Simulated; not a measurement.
# B₂H₂ (triplet): wB97M-V, B2PLYP over a scan of the distance B1–B2, 6-31G

Aim: run B₂H₂ (triplet) with these functionals over a scan of the distance B1–B2, and hold them against the top wave-function level at the same points.

The runs use an electronic-structure code, Gaussian basis; 6-31G, all electrons in the functionals, frozen cores in the correlation of double hybrids and RPA.

To be run: wB97M-V, B2PLYP, at 1.237 Å; 1.431 Å; 1.585 Å; 1.767 Å; 1.968 Å; 2.173 Å; 2.507 Å; 2.969 Å; 3.449 Å; 4.225 Å; 5.504 Å.

11 further runs of the same task are left out: 10 that didn't finish, 1 set aside as unsound or not needed.

### Step 1. The system

The geometry derives from a PBE0/def2-TZVP stationary point (not a proven minimum). One bond is set to the value named and the two fragments are kept rigid.

4 atoms, charge 0, spin multiplicity 3.

Atoms are counted from 1 here; the program's logs count them from 0.

Bond lengths: B1–B2 1.585 Å, B1–H3 1.197 Å, B1–H4 1.197 Å. Angles: B2–B1–H3 118.9°, B2–B1–H4 118.9°, H3–B1–H4 122.2°.

No dispersion term is added; wB97M-V holds VV10 nonlocal correlation.

The geometry shown and the zero of energy belong to the point 1.585 Å. The yardstick, FCI, and other wave-function levels (R restricted, U unrestricted, valence and pair active spaces) come from earlier runs.

### Step 2. wB97M-V, 1.237 Å

The input, in.yaml:

```yaml
crystal:
  periodic: [false, false, false]
  atoms:
    - {symbol: B, position_ang: [0.000000, 0.000000, 0.516430]}
    - {symbol: B, position_ang: [0.000000, 0.000000, -0.720570]}
    - {symbol: H, position_ang: [0.000000, 1.047868, 1.094792]}
    - {symbol: H, position_ang: [0.000000, -1.047868, 1.094792]}
basis:
  gaussian: {orbitals: 6-31G}
magnetization: {spin_polarized: true, initial_magnetization: 2}
hamiltonian: {xc: {name: wB97M-V}}
output: {orbitals: {seedname: orbitals}}
```

The run is started by

```console
> dft run in.yaml --threads 1 --pin off --events-out ev --progress --plain --max-ram 2393MiB
```

The log of the run, cut to the lines that bear on the results:

```text
Functional definition: wB97M-V
  name "wB97M-V"
  cite "Mardirossian & Head-Gordon, J. Chem. Phys. 144, 214110 (2016) doi:10.1063/1.4952647"
  cite "Becke, J. Chem. Phys. 107, 8554 (1997) doi:10.1063/1.475007"
  cite "Vydrov & Van Voorhis, J. Chem. Phys. 133, 244103 (2010) doi:10.1063/1.3521275"
  # Of w^i u^j: cxij and so on, Table III.
[...]
  gx(w, u) = 1 - cx + cx01*u + cx10*w
  gss(w, u) = css00 + css04*u^4 + css10*w + css20*w^2 + css43*w^4*u^3
  gos(w, u) = cos00 + cos10*w + (cos20 + cos21*u)*w^2 + (cos60 + cos61*u)*w^6
[...]
      + integral(e_c_pw_mod_opposite_spin*gos(b97_w_opposite, b97_u_opposite)) + vv10(b, c)
316 factors; integrals over basis functions are off by at most 2.5e-4 eV
104 factors; integrals over basis functions are off by at most 3.5e-6 eV
[...]
mean field -1375.93421868 eV, -50.5646498950 hartree, gradient 4.8e-5 eV, S^2 2.004214; 0 other end points of the search recorded, 0 dependent functions left out
reference -1375.93424259 eV, -50.5646507736 hartree; 7, 5 occupied and 15, 17 virtual orbitals, 316 factors
Total energy: -1375.93424259 eV, -50.5646507736 hartree
```

Wall time 2 s (1 thread of Arm Neoverse V1, shared host).

From the report: ⟨S²⟩ of the determinant 2.004 (pure triplet: 2.00).

### Step 3. wB97M-V, 1.431 Å

The input, in.yaml:

```yaml
crystal:
  periodic: [false, false, false]
  atoms:
    - {symbol: B, position_ang: [0.000000, 0.000000, 0.605157]}
    - {symbol: B, position_ang: [0.000000, 0.000000, -0.825843]}
    - {symbol: H, position_ang: [0.000000, 1.047868, 1.183519]}
    - {symbol: H, position_ang: [0.000000, -1.047868, 1.183519]}
basis:
  gaussian: {orbitals: 6-31G}
magnetization: {spin_polarized: true, initial_magnetization: 2}
hamiltonian: {xc: {name: wB97M-V}}
output: {forces: true, orbitals: {seedname: orbitals}}
```

Launched as before.

The log of the run, cut to the lines that bear on the results:

```text
Functional definition: wB97M-V
  name "wB97M-V"
  cite "Mardirossian & Head-Gordon, J. Chem. Phys. 144, 214110 (2016) doi:10.1063/1.4952647"
  cite "Becke, J. Chem. Phys. 107, 8554 (1997) doi:10.1063/1.475007"
  cite "Vydrov & Van Voorhis, J. Chem. Phys. 133, 244103 (2010) doi:10.1063/1.3521275"
  # Of w^i u^j: cxij and so on, Table III.
[...]
  gx(w, u) = 1 - cx + cx01*u + cx10*w
  gss(w, u) = css00 + css04*u^4 + css10*w + css20*w^2 + css43*w^4*u^3
  gos(w, u) = cos00 + cos10*w + (cos20 + cos21*u)*w^2 + (cos60 + cos61*u)*w^6
[...]
      + integral(e_c_pw_mod_opposite_spin*gos(b97_w_opposite, b97_u_opposite)) + vv10(b, c)
316 factors; integrals over basis functions are off by at most 2.6e-4 eV
104 factors; integrals over basis functions are off by at most 4.0e-6 eV
[...]
mean field -1378.33693468 eV, -50.6529480791 hartree, gradient 8.0e-5 eV, S^2 2.003028; 0 other end points of the search recorded, 0 dependent functions left out
[...]
reference -1378.33695914 eV, -50.6529489781 hartree; 7, 5 occupied and 15, 17 virtual orbitals, 316 factors
Total energy: -1378.33695914 eV, -50.6529489781 hartree
Atom 0 at     0.000000     0.000000     0.605157 Å, force     0.000000    -0.000000     5.583968 eV/Å
Atom 1 at     0.000000     0.000000    -0.825843 Å, force    -0.000000     0.000000    -5.821157 eV/Å
Atom 2 at     0.000000     1.047868     1.183519 Å, force    -0.000000    -0.116234     0.118594 eV/Å
Atom 3 at     0.000000    -1.047868     1.183519 Å, force    -0.000000     0.116234     0.118594 eV/Å
Dipole moment:    -0.000000    -0.000000    -0.145005 e Å
```

It took 2.4 s on 1 thread of Arm Neoverse V1, shared host.

From the report: ⟨S²⟩ of the determinant 2.003 (pure triplet: 2.00).

### Step 4. wB97M-V, 1.585 Å

The input, in.yaml:

```yaml
crystal:
  periodic: [false, false, false]
  atoms:
    - {symbol: B, position_ang: [0.000000, 0.000000, 0.675628]}
    - {symbol: B, position_ang: [0.000000, 0.000000, -0.909454]}
    - {symbol: H, position_ang: [0.000000, 1.047868, 1.253990]}
    - {symbol: H, position_ang: [0.000000, -1.047868, 1.253990]}
basis:
  gaussian: {orbitals: 6-31G}
magnetization: {spin_polarized: true, initial_magnetization: 2}
hamiltonian: {xc: {name: wB97M-V}}
output: {orbitals: {seedname: orbitals}}
```

Launched as before.

The log of the run, cut to the lines that bear on the results:

```text
Functional definition: wB97M-V
  name "wB97M-V"
  cite "Mardirossian & Head-Gordon, J. Chem. Phys. 144, 214110 (2016) doi:10.1063/1.4952647"
  cite "Becke, J. Chem. Phys. 107, 8554 (1997) doi:10.1063/1.475007"
  cite "Vydrov & Van Voorhis, J. Chem. Phys. 133, 244103 (2010) doi:10.1063/1.3521275"
  # Of w^i u^j: cxij and so on, Table III.
[...]
  gx(w, u) = 1 - cx + cx01*u + cx10*w
  gss(w, u) = css00 + css04*u^4 + css10*w + css20*w^2 + css43*w^4*u^3
  gos(w, u) = cos00 + cos10*w + (cos20 + cos21*u)*w^2 + (cos60 + cos61*u)*w^6
[...]
      + integral(e_c_pw_mod_opposite_spin*gos(b97_w_opposite, b97_u_opposite)) + vv10(b, c)
316 factors; integrals over basis functions are off by at most 2.6e-4 eV
104 factors; integrals over basis functions are off by at most 4.3e-6 eV
[...]
mean field -1378.75836249 eV, -50.6684352654 hartree, gradient 8.9e-5 eV, S^2 2.002197; 0 other end points of the search recorded, 0 dependent functions left out
reference -1378.75838742 eV, -50.6684361817 hartree; 7, 5 occupied and 15, 17 virtual orbitals, 316 factors
Total energy: -1378.75838742 eV, -50.6684361817 hartree
```

It took 2 s on 1 thread of Arm Neoverse V1, shared host.

From the report: ⟨S²⟩ of the determinant 2.002 (pure triplet: 2.00).

### Step 5. wB97M-V, 1.767 Å

The input, in.yaml:

```yaml
crystal:
  periodic: [false, false, false]
  atoms:
    - {symbol: B, position_ang: [0.000000, 0.000000, 0.758830]}
    - {symbol: B, position_ang: [0.000000, 0.000000, -1.008170]}
    - {symbol: H, position_ang: [0.000000, 1.047868, 1.337192]}
    - {symbol: H, position_ang: [0.000000, -1.047868, 1.337192]}
basis:
  gaussian: {orbitals: 6-31G}
magnetization: {spin_polarized: true, initial_magnetization: 2}
hamiltonian: {xc: {name: wB97M-V}}
output: {orbitals: {seedname: orbitals}}
```

The command is unchanged.

The log of the run, cut to the lines that bear on the results:

```text
Functional definition: wB97M-V
  name "wB97M-V"
  cite "Mardirossian & Head-Gordon, J. Chem. Phys. 144, 214110 (2016) doi:10.1063/1.4952647"
  cite "Becke, J. Chem. Phys. 107, 8554 (1997) doi:10.1063/1.475007"
  cite "Vydrov & Van Voorhis, J. Chem. Phys. 133, 244103 (2010) doi:10.1063/1.3521275"
  # Of w^i u^j: cxij and so on, Table III.
[...]
  gx(w, u) = 1 - cx + cx01*u + cx10*w
  gss(w, u) = css00 + css04*u^4 + css10*w + css20*w^2 + css43*w^4*u^3
  gos(w, u) = cos00 + cos10*w + (cos20 + cos21*u)*w^2 + (cos60 + cos61*u)*w^6
[...]
      + integral(e_c_pw_mod_opposite_spin*gos(b97_w_opposite, b97_u_opposite)) + vv10(b, c)
316 factors; integrals over basis functions are off by at most 2.6e-4 eV
104 factors; integrals over basis functions are off by at most 6.2e-6 eV
[...]
mean field -1378.51006415 eV, -50.6593104697 hartree, gradient 2.4e-5 eV, S^2 2.001615; 2 other end points of the search recorded, 0 dependent functions left out
reference -1378.51008963 eV, -50.6593114060 hartree; 7, 5 occupied and 15, 17 virtual orbitals, 316 factors
Total energy: -1378.51008963 eV, -50.6593114060 hartree
```

It took 2.2 s on 1 thread of Arm Neoverse V1, shared host.

From the report: ⟨S²⟩ of the determinant 2.002 (pure triplet: 2.00).

From 1.585 Å: +5.7 kcal/mol.

### Step 6. wB97M-V, 1.968 Å

The input, in.yaml:

```yaml
crystal:
  periodic: [false, false, false]
  atoms:
    - {symbol: B, position_ang: [0.000000, 0.000000, 0.850759]}
    - {symbol: B, position_ang: [0.000000, 0.000000, -1.117241]}
    - {symbol: H, position_ang: [0.000000, 1.047868, 1.429121]}
    - {symbol: H, position_ang: [0.000000, -1.047868, 1.429121]}
basis:
  gaussian: {orbitals: 6-31G}
magnetization: {spin_polarized: true, initial_magnetization: 2}
hamiltonian: {xc: {name: wB97M-V}}
output: {orbitals: {seedname: orbitals}}
```

The command is unchanged.

The log of the run, cut to the lines that bear on the results:

```text
Functional definition: wB97M-V
  name "wB97M-V"
  cite "Mardirossian & Head-Gordon, J. Chem. Phys. 144, 214110 (2016) doi:10.1063/1.4952647"
  cite "Becke, J. Chem. Phys. 107, 8554 (1997) doi:10.1063/1.475007"
  cite "Vydrov & Van Voorhis, J. Chem. Phys. 133, 244103 (2010) doi:10.1063/1.3521275"
  # Of w^i u^j: cxij and so on, Table III.
[...]
  gx(w, u) = 1 - cx + cx01*u + cx10*w
  gss(w, u) = css00 + css04*u^4 + css10*w + css20*w^2 + css43*w^4*u^3
  gos(w, u) = cos00 + cos10*w + (cos20 + cos21*u)*w^2 + (cos60 + cos61*u)*w^6
[...]
      + integral(e_c_pw_mod_opposite_spin*gos(b97_w_opposite, b97_u_opposite)) + vv10(b, c)
316 factors; integrals over basis functions are off by at most 2.6e-4 eV
104 factors; integrals over basis functions are off by at most 7.6e-6 eV
[...]
mean field -1377.86978401 eV, -50.6357806086 hartree, gradient 3.5e-5 eV, S^2 2.001764; 1 other end points of the search recorded, 0 dependent functions left out
reference -1377.86981005 eV, -50.6357815655 hartree; 7, 5 occupied and 15, 17 virtual orbitals, 316 factors
Total energy: -1377.86981005 eV, -50.6357815655 hartree
```

Run time: 2.3 s. Hardware: 1 thread of Arm Neoverse V1, shared host.

From the report: ⟨S²⟩ of the determinant 2.002 (pure triplet: 2.00).

From 1.585 Å: +20.5 kcal/mol.

### Step 7. wB97M-V, 2.173 Å

The input, in.yaml:

```yaml
crystal:
  periodic: [false, false, false]
  atoms:
    - {symbol: B, position_ang: [0.000000, 0.000000, 0.944518]}
    - {symbol: B, position_ang: [0.000000, 0.000000, -1.228482]}
    - {symbol: H, position_ang: [0.000000, 1.047868, 1.522880]}
    - {symbol: H, position_ang: [0.000000, -1.047868, 1.522880]}
basis:
  gaussian: {orbitals: 6-31G}
magnetization: {spin_polarized: true, initial_magnetization: 2}
hamiltonian: {xc: {name: wB97M-V}}
output: {orbitals: {seedname: orbitals}}
```

Same command.

The log of the run, cut to the lines that bear on the results:

```text
Functional definition: wB97M-V
  name "wB97M-V"
  cite "Mardirossian & Head-Gordon, J. Chem. Phys. 144, 214110 (2016) doi:10.1063/1.4952647"
  cite "Becke, J. Chem. Phys. 107, 8554 (1997) doi:10.1063/1.475007"
  cite "Vydrov & Van Voorhis, J. Chem. Phys. 133, 244103 (2010) doi:10.1063/1.3521275"
  # Of w^i u^j: cxij and so on, Table III.
[...]
  gx(w, u) = 1 - cx + cx01*u + cx10*w
  gss(w, u) = css00 + css04*u^4 + css10*w + css20*w^2 + css43*w^4*u^3
  gos(w, u) = cos00 + cos10*w + (cos20 + cos21*u)*w^2 + (cos60 + cos61*u)*w^6
[...]
      + integral(e_c_pw_mod_opposite_spin*gos(b97_w_opposite, b97_u_opposite)) + vv10(b, c)
316 factors; integrals over basis functions are off by at most 2.6e-4 eV
104 factors; integrals over basis functions are off by at most 8.4e-6 eV
[...]
mean field -1377.13818623 eV, -50.6088948863 hartree, gradient 3.3e-5 eV, S^2 2.003154; 1 other end points of the search recorded, 0 dependent functions left out
reference -1377.13821284 eV, -50.6088958641 hartree; 7, 5 occupied and 15, 17 virtual orbitals, 316 factors
Total energy: -1377.13821284 eV, -50.6088958641 hartree
```

Wall time 2.1 s (1 thread of Arm Neoverse V1, shared host).

From the report: ⟨S²⟩ of the determinant 2.003 (pure triplet: 2.00).

From 1.585 Å: +37.4 kcal/mol.

### Step 8. wB97M-V, 2.507 Å

The input, in.yaml:

```yaml
crystal:
  periodic: [false, false, false]
  atoms:
    - {symbol: B, position_ang: [0.000000, 0.000000, 1.097276]}
    - {symbol: B, position_ang: [0.000000, 0.000000, -1.409724]}
    - {symbol: H, position_ang: [0.000000, 1.047868, 1.675638]}
    - {symbol: H, position_ang: [0.000000, -1.047868, 1.675638]}
basis:
  gaussian: {orbitals: 6-31G}
magnetization: {spin_polarized: true, initial_magnetization: 2}
hamiltonian: {xc: {name: wB97M-V}}
output: {forces: true, orbitals: {seedname: orbitals}}
```

The command is unchanged.

The log of the run, cut to the lines that bear on the results:

```text
Functional definition: wB97M-V
  name "wB97M-V"
  cite "Mardirossian & Head-Gordon, J. Chem. Phys. 144, 214110 (2016) doi:10.1063/1.4952647"
  cite "Becke, J. Chem. Phys. 107, 8554 (1997) doi:10.1063/1.475007"
  cite "Vydrov & Van Voorhis, J. Chem. Phys. 133, 244103 (2010) doi:10.1063/1.3521275"
  # Of w^i u^j: cxij and so on, Table III.
[...]
  gx(w, u) = 1 - cx + cx01*u + cx10*w
  gss(w, u) = css00 + css04*u^4 + css10*w + css20*w^2 + css43*w^4*u^3
  gos(w, u) = cos00 + cos10*w + (cos20 + cos21*u)*w^2 + (cos60 + cos61*u)*w^6
[...]
      + integral(e_c_pw_mod_opposite_spin*gos(b97_w_opposite, b97_u_opposite)) + vv10(b, c)
316 factors; integrals over basis functions are off by at most 2.7e-4 eV
104 factors; integrals over basis functions are off by at most 8.9e-6 eV
[...]
mean field -1376.11615332 eV, -50.5713358695 hartree, gradient 8.1e-6 eV, S^2 2.006888; 3 other end points of the search recorded, 0 dependent functions left out
[...]
reference -1376.11618086 eV, -50.5713368815 hartree; 7, 5 occupied and 15, 17 virtual orbitals, 316 factors
Total energy: -1376.11618086 eV, -50.5713368815 hartree
Atom 0 at     0.000000     0.000000     1.097276 Å, force    -0.000000     0.000000    -1.361737 eV/Å
Atom 1 at     0.000000     0.000000    -1.409724 Å, force     0.000000    -0.000000     2.547320 eV/Å
Atom 2 at     0.000000     1.047868     1.675638 Å, force     0.000000     0.110274    -0.592792 eV/Å
Atom 3 at     0.000000    -1.047868     1.675638 Å, force    -0.000000    -0.110274    -0.592792 eV/Å
Dipole moment:    -0.000000    -0.000000     0.073493 e Å
```

It took 3.1 s on 1 thread of Arm Neoverse V1, shared host.

From the report: ⟨S²⟩ of the determinant 2.007 (pure triplet: 2.00).

From 1.585 Å: +60.9 kcal/mol.

### Step 9. wB97M-V, 2.969 Å

The input, in.yaml:

```yaml
crystal:
  periodic: [false, false, false]
  atoms:
    - {symbol: B, position_ang: [0.000000, 0.000000, 1.308575]}
    - {symbol: B, position_ang: [0.000000, 0.000000, -1.660425]}
    - {symbol: H, position_ang: [0.000000, 1.047868, 1.886937]}
    - {symbol: H, position_ang: [0.000000, -1.047868, 1.886937]}
basis:
  gaussian: {orbitals: 6-31G}
magnetization: {spin_polarized: true, initial_magnetization: 2}
hamiltonian: {xc: {name: wB97M-V}}
output: {orbitals: {seedname: orbitals}}
```

Launched as before.

The log of the run, cut to the lines that bear on the results:

```text
Functional definition: wB97M-V
  name "wB97M-V"
  cite "Mardirossian & Head-Gordon, J. Chem. Phys. 144, 214110 (2016) doi:10.1063/1.4952647"
  cite "Becke, J. Chem. Phys. 107, 8554 (1997) doi:10.1063/1.475007"
  cite "Vydrov & Van Voorhis, J. Chem. Phys. 133, 244103 (2010) doi:10.1063/1.3521275"
  # Of w^i u^j: cxij and so on, Table III.
[...]
  gx(w, u) = 1 - cx + cx01*u + cx10*w
  gss(w, u) = css00 + css04*u^4 + css10*w + css20*w^2 + css43*w^4*u^3
  gos(w, u) = cos00 + cos10*w + (cos20 + cos21*u)*w^2 + (cos60 + cos61*u)*w^6
[...]
      + integral(e_c_pw_mod_opposite_spin*gos(b97_w_opposite, b97_u_opposite)) + vv10(b, c)
316 factors; integrals over basis functions are off by at most 2.7e-4 eV
104 factors; integrals over basis functions are off by at most 9.8e-6 eV
[...]
mean field -1375.34475378 eV, -50.5429874592 hartree, gradient 8.5e-6 eV, S^2 2.005052; 3 other end points of the search recorded, 0 dependent functions left out
reference -1375.34478223 eV, -50.5429885046 hartree; 7, 5 occupied and 15, 17 virtual orbitals, 316 factors
Total energy: -1375.34478223 eV, -50.5429885046 hartree
```

Wall time 3.7 s (1 thread of Arm Neoverse V1, shared host).

From the report: ⟨S²⟩ of the determinant 2.005 (pure triplet: 2.00).

From 1.585 Å: +78.7 kcal/mol.

### Step 10. wB97M-V, 3.449 Å

The input, in.yaml:

```yaml
crystal:
  periodic: [false, false, false]
  atoms:
    - {symbol: B, position_ang: [0.000000, 0.000000, 1.528108]}
    - {symbol: B, position_ang: [0.000000, 0.000000, -1.920892]}
    - {symbol: H, position_ang: [0.000000, 1.047868, 2.106470]}
    - {symbol: H, position_ang: [0.000000, -1.047868, 2.106470]}
basis:
  gaussian: {orbitals: 6-31G}
magnetization: {spin_polarized: true, initial_magnetization: 2}
hamiltonian: {xc: {name: wB97M-V}}
output: {orbitals: {seedname: orbitals}}
```

Same command.

The log of the run, cut to the lines that bear on the results:

```text
Functional definition: wB97M-V
  name "wB97M-V"
  cite "Mardirossian & Head-Gordon, J. Chem. Phys. 144, 214110 (2016) doi:10.1063/1.4952647"
  cite "Becke, J. Chem. Phys. 107, 8554 (1997) doi:10.1063/1.475007"
  cite "Vydrov & Van Voorhis, J. Chem. Phys. 133, 244103 (2010) doi:10.1063/1.3521275"
  # Of w^i u^j: cxij and so on, Table III.
[...]
  gx(w, u) = 1 - cx + cx01*u + cx10*w
  gss(w, u) = css00 + css04*u^4 + css10*w + css20*w^2 + css43*w^4*u^3
  gos(w, u) = cos00 + cos10*w + (cos20 + cos21*u)*w^2 + (cos60 + cos61*u)*w^6
[...]
      + integral(e_c_pw_mod_opposite_spin*gos(b97_w_opposite, b97_u_opposite)) + vv10(b, c)
316 factors; integrals over basis functions are off by at most 2.7e-4 eV
104 factors; integrals over basis functions are off by at most 1.1e-5 eV
[...]
mean field -1375.09648640 eV, -50.5338638015 hartree, gradient 3.9e-6 eV, S^2 2.001718; 3 other end points of the search recorded, 0 dependent functions left out
reference -1375.09651611 eV, -50.5338648931 hartree; 7, 5 occupied and 15, 17 virtual orbitals, 316 factors
Total energy: -1375.09651611 eV, -50.5338648931 hartree
```

Wall time 5.5 s (1 thread of Arm Neoverse V1, shared host).

From the report: ⟨S²⟩ of the determinant 2.002 (pure triplet: 2.00).

From 1.585 Å: +84.4 kcal/mol.

### Step 11. wB97M-V, 4.225 Å

The input, in.yaml:

```yaml
crystal:
  periodic: [false, false, false]
  atoms:
    - {symbol: B, position_ang: [0.000000, 0.000000, 1.883019]}
    - {symbol: B, position_ang: [0.000000, 0.000000, -2.341981]}
    - {symbol: H, position_ang: [0.000000, 1.047868, 2.461381]}
    - {symbol: H, position_ang: [0.000000, -1.047868, 2.461381]}
basis:
  gaussian: {orbitals: 6-31G}
magnetization: {spin_polarized: true, initial_magnetization: 2}
hamiltonian: {xc: {name: wB97M-V}}
output: {orbitals: {seedname: orbitals}}
```

Same command.

The log of the run, cut to the lines that bear on the results:

```text
Functional definition: wB97M-V
  name "wB97M-V"
  cite "Mardirossian & Head-Gordon, J. Chem. Phys. 144, 214110 (2016) doi:10.1063/1.4952647"
  cite "Becke, J. Chem. Phys. 107, 8554 (1997) doi:10.1063/1.475007"
  cite "Vydrov & Van Voorhis, J. Chem. Phys. 133, 244103 (2010) doi:10.1063/1.3521275"
  # Of w^i u^j: cxij and so on, Table III.
[...]
  gx(w, u) = 1 - cx + cx01*u + cx10*w
  gss(w, u) = css00 + css04*u^4 + css10*w + css20*w^2 + css43*w^4*u^3
  gos(w, u) = cos00 + cos10*w + (cos20 + cos21*u)*w^2 + (cos60 + cos61*u)*w^6
[...]
      + integral(e_c_pw_mod_opposite_spin*gos(b97_w_opposite, b97_u_opposite)) + vv10(b, c)
316 factors; integrals over basis functions are off by at most 2.7e-4 eV
104 factors; integrals over basis functions are off by at most 1.2e-5 eV
[...]
mean field -1374.98959009 eV, -50.5299354344 hartree, gradient 8.6e-6 eV, S^2 2.000778; 3 other end points of the search recorded, 0 dependent functions left out
reference -1374.98962164 eV, -50.5299365938 hartree; 7, 5 occupied and 15, 17 virtual orbitals, 316 factors
Total energy: -1374.98962164 eV, -50.5299365938 hartree
```

Run time: 5.5 s. Hardware: 1 thread of Arm Neoverse V1, shared host.

From the report: ⟨S²⟩ of the determinant 2.001 (pure triplet: 2.00).

From 1.585 Å: +86.9 kcal/mol.

(Part 1 of 2 ends here.)
